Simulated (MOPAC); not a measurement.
MOPAC input (PM3):

```
PM3 PRECISE GNORM=0.05 LET XYZ CHARGE=-1 GEO-OK AUX(PRECISION=9) THREADS=1
C2H4N

C    -0.00057004 1   -0.31181269 1    0.74007182 1
N     0.02938010 1    0.91168497 1    0.00335163 1
C    -0.01933190 1   -0.30575827 1   -0.74234220 1
H    -0.91576511 1   -0.64498574 1    1.27877186 1
H    -0.94790174 1   -0.63461530 1   -1.26041085 1
H     0.90477721 1   -0.70356922 1    1.25549129 1
H     0.87264057 1   -0.69319879 1   -1.28369143 1
```

Output:

```
 *******************************************************************************
 **                                                                           **
 **                              MOPAC v23.2.5                                **
 **                                                                           **
 *******************************************************************************
 ** MOPAC's Digital Object Identifier: https://doi.org/10.5281/zenodo.6511958 **
 **                                                                           **
 ** Please cite the open-source release paper for use of this MOPAC version:  **
 ** J. E. Moussa and J. J. P. Stewart (2026)                                  **
 ** MOPAC: An open-source semiempirical molecular orbital program             **
 ** J. Open Source Softw., 11(119), 8025, https://doi.org/10.21105/joss.08025 **
 *******************************************************************************

                              PM3 CALCULATION RESULTS

 *******************************************************************************
 *  PM3        - The PM3 Hamiltonian to be used
 *  GEO-OK     - OVERRIDE INTERATOMIC DISTANCE AND OTHER SAFETY CHECKS
 *
 *
 *
 *                 CHARGE ON SYSTEM = -1
 *
 *
 *
 *  LET        - OVERRIDE SOME SAFETY CHECKS
 *  PRECISE    - TIGHTER CRITERIA TO BE USED
 *  XYZ        - CARTESIAN COORDINATE SYSTEM TO BE USED
 *  GNORM      - EXIT WHEN GRADIENT NORM DROPS BELOW 0.050
 *  AUX        - OUTPUT AUXILIARY INFORMATION
 *******************************************************************************
PM3 PRECISE GNORM=0.05 LET XYZ CHARGE=-1 GEO-OK AUX(PRECISION=9) THREADS=1
 C2H4N

   ATOM   CHEMICAL          X               Y               Z
  NUMBER   SYMBOL      (ANGSTROMS)     (ANGSTROMS)     (ANGSTROMS)

     1       C         -0.00057004  *  -0.31181269  *   0.74007182  *
     2       N          0.02938010  *   0.91168497  *   0.00335163  *
     3       C         -0.01933190  *  -0.30575827  *  -0.74234220  *
     4       H         -0.91576511  *  -0.64498574  *   1.27877186  *
     5       H         -0.94790174  *  -0.63461530  *  -1.26041085  *
     6       H          0.90477721  *  -0.70356922  *   1.25549129  *
     7       H          0.87264057  *  -0.69319879  *  -1.28369143  *

          CARTESIAN COORDINATES

    NO.       ATOM           X           Y           Z

     1         C         -0.0006     -0.3118      0.7401
     2         N          0.0294      0.9117      0.0034
     3         C         -0.0193     -0.3058     -0.7423
     4         H         -0.9158     -0.6450      1.2788
     5         H         -0.9479     -0.6346     -1.2604
     6         H          0.9048     -0.7036      1.2555
     7         H          0.8726     -0.6932     -1.2837

  H: (PM3): J. J. P. STEWART, J. COMP. CHEM. 10, 209 (1989).
  C: (PM3): J. J. P. STEWART, J. COMP. CHEM. 10, 209 (1989).
  N: (PM3): J. J. P. STEWART, J. COMP. CHEM. 10, 209 (1989).

           Empirical Formula: C2 H4 N  =     7 atoms

      MOLECULAR POINT GROUP   :   C2v

      RHF CALCULATION, NO. OF DOUBLY OCCUPIED LEVELS = 9

          Geometry optimization using EF

          DIAGONAL MATRIX USED AS START HESSIAN

 CYCLE:     1  GRAD.:    70.362 HEAT:  44.83464
 CYCLE:     2  GRAD.:   281.951 HEAT:  67.95798
 CYCLE:     3  GRAD.:   240.004 HEAT:  56.68276
 CYCLE:     4  GRAD.:   155.697 HEAT:  48.03692
 CYCLE:     5  GRAD.:   154.614 HEAT:  49.26352
 CYCLE:     6  GRAD.:    48.206 HEAT:  43.73675
 CYCLE:     7  GRAD.:    91.687 HEAT:  45.23448
 CYCLE:     8  GRAD.:     5.794 HEAT:  42.81473
 CYCLE:     9  GRAD.:     1.694 HEAT:  42.79511
 CYCLE:    10  GRAD.:     0.089 HEAT:  42.79332
 CYCLE:    11  GRAD.:     0.120 HEAT:  42.79330
 CYCLE:    12  GRAD.:     0.420 HEAT:  42.79338
 CYCLE:    13  GRAD.:     0.019 HEAT:  42.79329

     GRADIENT =  0.01919 IS LESS THAN CUTOFF =  0.05000

 -------------------------------------------------------------------------------
 PM3 PRECISE GNORM=0.05 LET XYZ CHARGE=-1 GEO-OK AUX(PRECISION=9) THREADS=1
 C2H4N

     GEOMETRY OPTIMISED USING EIGENVECTOR FOLLOWING (EF).
     SCF FIELD WAS ACHIEVED

                              PM3 CALCULATION
                                                       MOPAC v23.2.5 Linux

          FINAL HEAT OF FORMATION =         42.79329 KCAL/MOL =     179.04711 KJ/MOL

          COSMO AREA              =         80.74 SQUARE ANGSTROMS
          COSMO VOLUME            =         63.09 CUBIC ANGSTROMS

          GRADIENT NORM           =          0.01919          =       0.00725 PER ATOM
          IONIZATION POTENTIAL    =          1.463224 EV
          HOMO LUMO ENERGIES (EV) =         -1.463  9.159
          NO. OF FILLED LEVELS    =          9
          MOLECULAR WEIGHT        =         42.0603         POINT GROUP:  C2v

          MOLECULAR DIMENSIONS (Angstroms)

            Atom       Atom       Distance
            H     6    H     5     3.18875
            H     4    H     7     2.96364
            N     2    H     5     1.54149

          SCF CALCULATIONS        =         14

   ATOM   CHEMICAL          X               Y               Z
  NUMBER   SYMBOL      (ANGSTROMS)     (ANGSTROMS)     (ANGSTROMS)

     1       C         -0.00140031  *  -0.33877980  *   0.74307066  *
     2       N          0.02948638  *   0.91501117  *   0.00336198  *
     3       C         -0.02023383  *  -0.33269600  *  -0.74554019  *
     4       H         -0.89844674  *  -0.60225816  *   1.32815415  *
     5       H         -0.93183607  *  -0.59148513  *  -1.30986088  *
     6       H          0.89150850  *  -0.65985883  *   1.30526233  *
     7       H          0.85810872  *  -0.64908269  *  -1.33274583  *

                             CARTESIAN COORDINATES

   1    C       -0.001400308    -0.338779803     0.743070661
   2    N        0.029486382     0.915011165     0.003361981
   3    C       -0.020233830    -0.332695999    -0.745540192
   4    H       -0.898446737    -0.602258155     1.328154151
   5    H       -0.931836069    -0.591485126    -1.309860881
   6    H        0.891508500    -0.659858826     1.305262330
   7    H        0.858108718    -0.649082689    -1.332745830

           Empirical Formula: C2 H4 N  =     7 atoms

      MOLECULAR POINT GROUP   :   C2v

                  EIGENVALUES
 -29.31097 -16.11473 -13.70642  -9.98354  -7.87087  -6.37695  -5.29996  -3.51720
  -1.46322   9.15920   9.72916  10.01687  10.35255  10.86251  11.96468  12.04096

              NET ATOMIC CHARGES AND DIPOLE CONTRIBUTIONS

  ATOM NO.   TYPE          CHARGE      No. of ELECS.   s-Pop       p-Pop
    1          C          -0.097323        4.0973     1.14727     2.95005
    2          N          -0.751440        5.7514     1.83399     3.91745
    3          C          -0.097314        4.0973     1.14727     2.95005
    4          H          -0.013479        1.0135     1.01348
    5          H          -0.013484        1.0135     1.01348
    6          H          -0.013481        1.0135     1.01348
    7          H          -0.013478        1.0135     1.01348
 DIPOLE           X         Y         Z       TOTAL
 POINT-CHG.    -0.083    -2.572    -0.009     2.573
 HYBRID        -0.037    -1.160    -0.004     1.161
 SUM           -0.120    -3.732    -0.014     3.734

          ATOMIC ORBITAL ELECTRON POPULATIONS

     Atom    s        px        py        pz
    1  C   1.14727   0.92690   1.11742   0.90574
    2  N   1.83399   1.90541   1.00687   1.00517
    3  C   1.14727   0.92679   1.11850   0.90475
    4  H   1.01348
    5  H   1.01348
    6  H   1.01348
    7  H   1.01348

 **********************
 *                    *
 * JOB ENDED NORMALLY *
 *                    *
 **********************

 == MOPAC DONE ==
```

The dipole moment of an ion depends on the origin.
